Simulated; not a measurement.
**Lattice parameter a of some elemental metals**

Method: PBEsol-D3(BJ) (plane waves, PAW). References are measured values corrected to a static lattice or taken at low temperature (these still hold zero-point motion).

Values in Å.

```tsv
solid	reference	PBEsol-D3(BJ)	error (%)
bcc W	3.16	3.129	-0.98
fcc Ca	5.553	5.348	-3.69
fcc Ag	4.062	3.994	-1.67
bcc Mo	3.141	3.102	-1.24
bcc Ba	4.995	4.733	-5.25
fcc Cu	3.595	?	?
```

Estimate the withheld PBEsol-D3(BJ) value.

The errors of the other rows run from -5.25 % to -0.98 %, with a median of -1.67 %; carried to the reference 3.595 it gives 3.535 Å. The run gives 3.510 Å (-2.36 %); the row was picked among those where that median comes within half of the row's own error. Over these 6 solids the mean error is -2.53 %, the mean absolute error 2.53 % (median 2.02 %), and the worst case bcc Ba at -5.25 %; the value is below the reference in 6 of 6 cases.

All these references are brought to a static lattice.

Spin–orbit coupling is left out, also for the solids with elements from indium on (bcc W, bcc Ba); its size isn't shown.

Differences are worked out from the printed values.

The program's density-functional and Hartree–Fock values are scalar-relativistic unless marked +SOC, with PAW data made under PBE.

The program's runs of these crystals have no spin polarisation.

Not in this set, of the elemental metals with a reference value in our tables and a result at some level: 19 for no value at PBEsol-D3(BJ) (not run, a failed fit, an unstable or unbound cell, or a value held back for tests); 19 for a reference at room or unstated temperature. These can be a level's worst cases. Values held back for tests aren't counted. Layered and molecular crystals are counted apart. The metals Ce to Yb are counted apart.

References as tabulated in Mejia-Rodriguez and Trickey (2018), arXiv:1807.09216; Csonka et al. (2009), arXiv:0903.4037.
